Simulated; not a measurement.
### Question
CdCl2 in space group R-3m (No. 166; Cd on 3a, Cl on 6c) is relaxed with r²SCAN in a plane-wave PAW code. What lattice parameters of the conventional cell result?

### Answer
a = 3.860 Å, c = 18.230 Å.

### Question
Give the free coordinates with the occupied sites.

### Answer
In one choice of origin and axes:

```tsv
atom	site	symmetry	x	y	z
Cd	3a	-3m	0.0000	0.0000	0.0000
Cl	6c	3m	0.0000	0.0000	0.2549
```

### Question
Is it a metal or does it have a gap at this level?

### Answer
A gap of 4.22 eV, indirect.

Measured, for comparison: gap (eV) 5.70 [compiled measured gap; temperature not stated; as given in Manish Kothakonda, Aaron D. Kaplan, Eric B. Isaacs et al., ACS Materials Au (2022), arXiv:2208.02841] against 4.22 (no spin–orbit coupling). The calculation is for a static lattice.

A made-up cell: these elements were put on the sites of a structure type; the Crystallography Open Database files this formula in space group No. 166, but the cells were not matched. Its standing as an ambient phase is unchecked. Symmetry was held in the r²SCAN relaxation; whether a distortion lowers the energy is not shown. A crystal of weakly bound layers computed without a dispersion correction: the cell and the soft elastic constants depend strongly on that. Scalar-relativistic: spin–orbit coupling is off unless named, which matters more the heavier the elements.

Potentials: the later of the program's two PAW sets.
